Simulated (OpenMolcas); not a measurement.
# H2O2 (hydrogen peroxide): r2SCAN0/aug-pcseg-1

Aim: the vertical singlet–triplet gap of H2O2 (hydrogen peroxide) at r2SCAN0/aug-pcseg-1, from 2 runs. 

The calculation is run with OpenMolcas 26.06.

**Experimental background.**

Hydrogen peroxide is a twisted chain in which a single O–O bond joins two hydroxyl groups turned out of a common plane. In the gas the O–O bond is 1.4518 ± 0.0006 Å long and the O–H bond 0.962 ± 0.001 Å, with an H–O–O angle of 100.0 ± 0.1° and a dihedral angle of 113.7 ± 0.2° [2]. These are equilibrium parameters, fitted to the rotational constants of HOOH, HOOD and DOOD after coupled-cluster corrections for vibration [2]. They can be compared directly with a computed minimum, though they are not wholly independent of theory.

The measured rotational constants describe the vibrating molecule. For the ground state of HOOH, A, B and C are 301730.35, 26168.41 and 25158.11 MHz, and for DOOD 165084.51, 23328.73 and 22018.50 MHz, all quoted from earlier work [2]. Vibrational averaging places them below the constants of the static equilibrium structure, so a calculation at the minimum should give larger ones.

The two hydroxyl groups can also tunnel through the trans barrier between mirror-image forms, which splits the ground state. In HOOD, studied by submillimetre and far-infrared spectroscopy in a flowing gas of mixed isotopologues at room temperature, the splitting is 173461.54 ± 0.02 MHz [2], or roughly 6 cm⁻¹. The fit includes interaction between the two sublevels and gives each its own constants: A, B and C are 212836.71, 24848.38 and 23397.99 MHz in the lower, and 212665.34, 24812.97 and 23447.92 MHz in the upper, with fit uncertainties below 0.1 MHz [2]. A static calculation has no such splitting; it appears only when the torsional motion is solved on the potential. It also depends strongly on isotope, and in HOOH is roughly twice as large.

The infrared bands belong to H₂O₂ in ices and are doubtful as frequencies of the free molecule. After electron-irradiated water ice had been warmed to 170 K and most of the water had sublimed, the residue showed the asymmetric bend at 1389 cm⁻¹, the symmetric bend at 1454 cm⁻¹ and their combination at 2848 cm⁻¹ [3]. In the crystalline water ice at 12 K the combination band lay at 2851 ± 2 cm⁻¹ and was about 45 cm⁻¹ wide [3]. Hydrogen bonding stiffens the bends, the asymmetric one most, and so puts them well above their gas-phase positions. H₂¹⁸O₂, formed at 10 K in an ice grown from acetylene, ¹⁸O₂ and hydrogen atoms, absorbed at 832 and 1384 cm⁻¹ in reflection–absorption spectra [1]; the lower band is probably the O–O stretch.

Sources

[1] "Formation of complex molecules in translucent clouds: Acetaldehyde, vinyl alcohol, ketene, and ethanol via nonenergetic processing of C2H2 ice" (2020, arXiv:2002.06971)
[2] "Accidental Interaction in the Torsional Spectrum of Singly Deuterated Hydrogen Peroxide HOOD" (2021, arXiv:2105.09186)
[3] "Formation of Hydrogen, Oxygen, and Hydrogen Peroxide in Electron Irradiated Crystalline Water Ice" (2005, arXiv:astro-ph/0511548)

The runs below aren't set against these values.

## Step 1: The system as given

The species is H2O2 (4 atoms), meant as a singlet with charge 0. As SMILES, `OO`. The coordinates come from a PBE0-D4/def2-TZVP relaxation.

Bond lengths: O1–O2 1.426 Å, O1–H3 0.965 Å, O2–H4 0.965 Å. Angles: O1–O2–H4 101.1°, O2–O1–H3 101.1°.

## Step 2: Energy and gradient at r2SCAN0/aug-pcseg-1

Input file job.inp:

```
>>> EXPORT MOLCAS_PRINT=2
&gateway
baslib=$CurrDir
coord
4
bohr
O     -0.91991868    -1.09811985     0.05782562
O      0.09127377     1.37647651     0.39098434
H      0.35224495    -2.11082408     0.88325799
H      0.47639996     1.83265640    -1.33206795
basis=aug-pcseg-1
group=NoSym
&seward
gridinput
Grid=SG1Grid
End of Grid
&scf
ksdft=HYB_MGGA_XC_R2SCAN0
prorbitals=0
&alaska
```

The basis set aug-pcseg-1 is read from a file made from the Basis Set Exchange's data (not shown).

Launch:

```sh
$ export MOLCAS_MEM=1860
$ pymolcas job.inp > job.log
```

Output:

```text
--- Start Module: gateway ---
[...]
--- Stop Module: gateway /rc=_RC_ALL_IS_WELL_ ---
[...]
      Basis functions           64
[...]
--- Start Module: scf ---
[...]
       Convergence after   9 Iterations
[...]
::    Total KS-DFT energy                            -151.4197325682
[...]
      Total spin, S                                     0.0000000000
[...]
      Total electronic charge=   18.000000
      Total            charge=   -0.000000
[...]
      Dipole Moment (debye):
      Origin of the operator (angstrom)=   -0.1933    0.0649    0.1047
                   X=  1.4708E+00               Y= -4.9386E-01               Z= -7.9658E-01           Total=  1.7440E+00
      Quadrupole Moment (debye*angstrom):
[...]
--- Stop Module: scf /rc=_RC_ALL_IS_WELL_ ---
[...]
--- Start Module: alaska ---
[...]
 *              Molecular gradients               *
 **************************************************
  Irreducible representation: a
 ------------------------------------------------------------------------------------------
                              X                       Y                       Z
 ------------------------------------------------------------------------------------------
  O1               -8.48868322945506E-04    2.10485775880409E-03   -9.76986038237371E-04
  O2               -6.16383072922999E-04   -1.60277773075901E-03    1.78294706192705E-03
  H3                1.24250621532385E-03   -1.54741905311884E-03    1.34788974995059E-03
  H4                2.22745180544770E-04    1.04533902508352E-03   -2.15385077363450E-03
 ------------------------------------------------------------------------------------------
--- Stop Module: alaska /rc=_RC_ALL_IS_WELL_ ---
[...]
```

Wall time 4.5 s (1 thread of Arm Neoverse V1, shared host); peak memory 0.4 GiB.

## Step 3: The triplet at the same level

Input file job.inp:

```
&GATEWAY
  BASLIB
  $CurrDir
  COORD
  4
  bohr
  O     -0.91991868    -1.09811985     0.05782562
  O      0.09127377     1.37647651     0.39098434
  H      0.35224495    -2.11082408     0.88325799
  H      0.47639996     1.83265640    -1.33206795
  BASIS
  aug-pcseg-1
  GROUP
  NoSym

&SEWARD
  GRIDINPUT
  Grid=SG1Grid
  End of Grid

&SCF
  UHF
  SPIN
  3
  KSDFT
  HYB_MGGA_XC_R2SCAN0
  PRORBITALS
  0

&ALASKA
```

The basis set aug-pcseg-1 is read from a file made from the Basis Set Exchange's data (not shown).

Launch:

```sh
$ export MOLCAS_MEM=1860
$ pymolcas job.inp > job.log
```

Output:

```text
--- Start Module: gateway ---
[...]
--- Stop Module: gateway /rc=_RC_ALL_IS_WELL_ ---
[...]
      Basis functions           64
[...]
--- Start Module: scf ---
[...]
       Convergence after  16 Iterations
[...]
::    Total KS-DFT energy                            -151.2372233521
[...]
      Total spin, S                                     1.0052232091
[...]
      Total electronic charge=   18.000000
      Total            charge=   -0.000000
[...]
      Dipole Moment (debye):
      Origin of the operator (angstrom)=   -0.1933    0.0649    0.1047
                   X=  1.2385E+00               Y= -4.1580E-01               Z= -6.7077E-01           Total=  1.4686E+00
      Quadrupole Moment (debye*angstrom):
[...]
--- Stop Module: scf /rc=_RC_ALL_IS_WELL_ ---
[...]
--- Start Module: alaska ---
[...]
 *              Molecular gradients               *
 **************************************************
  Irreducible representation: a
 ------------------------------------------------------------------------------------------
                              X                       Y                       Z
 ------------------------------------------------------------------------------------------
  O1                1.62856552031474E-01    2.30413814055867E-01    8.97969536873924E-02
  O2               -1.10410746701026E-01   -2.48027440187330E-01   -1.18197743747753E-01
  H3               -4.88640865358172E-02    7.03655463561526E-02   -6.57636006607598E-02
  H4               -3.58171879465696E-03   -5.27519202246811E-02    9.41643907211107E-02
 ------------------------------------------------------------------------------------------
--- Stop Module: alaska /rc=_RC_ALL_IS_WELL_ ---
[...]
```

It took 7.2 s on 1 thread of Arm Neoverse V1, shared host; peak memory 0.4 GiB.

## Step 4: Outcome

Level: r2SCAN0/aug-pcseg-1.

| quantity | value |
| --- | --- |
| singlet: total energy | -151.41973 Eh |
| singlet: dipole moment | 1.74 D |
| singlet: HOMO energy | -8.62 eV |
| singlet: LUMO energy | 0.20 eV |
| singlet: HOMO–LUMO gap | 8.82 eV |
| singlet: largest force on an atom | 0.127 eV/Å |
| triplet: total energy | -151.23722 Eh |
| triplet: dipole moment | 1.47 D |
| triplet: HOMO energy (highest over α and β) | -3.86 eV |
| triplet: ⟨S²⟩ | 2.016 |
| vertical energy of the triplet above the singlet | 4.966 eV |

This program's gradients are faulty for this kind of reference, so any forces in the log (triplet) can't be trusted; the energy can. At this shape the triplet lies 4.97 eV (479 kJ/mol) above the singlet. Mulliken charges (singlet) run from -0.38 on O1 to +0.38 on H3; in a basis this large or diffuse they mean little. Mulliken charges (triplet) run from -0.36 on O1 to +0.36 on H3; in a basis this large or diffuse they mean little.
